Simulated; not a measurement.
Species: CH2, charge 0, triplet. CH2 (SMILES [CH2], triplet).
B3LYP-D3(BJ)/def2-TZVP minimum from the program:
```
C
H 1 1.0782
H 1 1.0782 2 135.03
```
Charge 0, spin multiplicity 3.

Total energies in hartree. Open shells are spin-unrestricted; no spin-orbit coupling. Cores are frozen in correlated methods. No relativity. Where a partner has so few electrons that a lower coupled-cluster level is exact, that level stands in.

| species | HF/cc-pVTZ | CCSD(T)/cc-pVTZ | HF/cc-pVQZ | CCSD(T)/cc-pVQZ | CCSDT(Q)/cc-pVQZ |
|---|---|---|---|---|---|
| 1: CH2 (SMILES [CH2], triplet) | -38.93759 | -39.07782 | -38.94007 | -39.08730 | -39.08787 |
| 2: C (triplet) | -37.69157 | -37.78076 | -37.69331 | -37.78654 | -37.78704 |
| 3: H (doublet) | -0.49981 | -0.49981 | -0.49995 | -0.49995 | -0.49995 |

**Question.** Work out the enthalpy of formation at 298 K (by atomisation, with harmonic B3LYP-D3(BJ) thermal terms and the atoms' measured values of the G2/97 table; no spin-orbit terms) in kcal/mol: take Hartree-Fock from cc-pVQZ, extrapolate the CCSD(T) correlation energy as X^-3 (X = 3, 4), and add CCSDT(Q) - CCSD(T) in cc-pVQZ. The further terms named in the bracket sum to +0.45282 hartree. 1 hartree = 627.51 kcal/mol.

**Answer.** 
Species 1: correlation (64·(-0.14723) - 27·(-0.14023))/37 = -0.15234; step -0.00057; E1 = -38.94007 + (-0.15234) + (-0.00057) = -39.09298
Species 2: correlation (64·(-0.09323) - 27·(-0.08919))/37 = -0.09618; step -0.00050; E2 = -37.69331 + (-0.09618) + (-0.00050) = -37.78999
Species 3: correlation (64·(0.00000) - 27·(0.00000))/37 = 0.00000; step +0.00000; E3 = -0.49995 + (0.00000) + (+0.00000) = -0.49995
+1·E1 -1·E2 -2·E3 +0.45282 = 0.14973 hartree = 94.0 kcal/mol. Measured: 93.7 kcal/mol, 392.0 kJ/mol (G2/97 table in ASE (Curtiss et al.)); atomic spin-orbit terms, which the calculations lack, would raise the computed values. The composite differs from it by +0.3 kcal/mol; core, relativistic and spin-orbit terms are not in it.
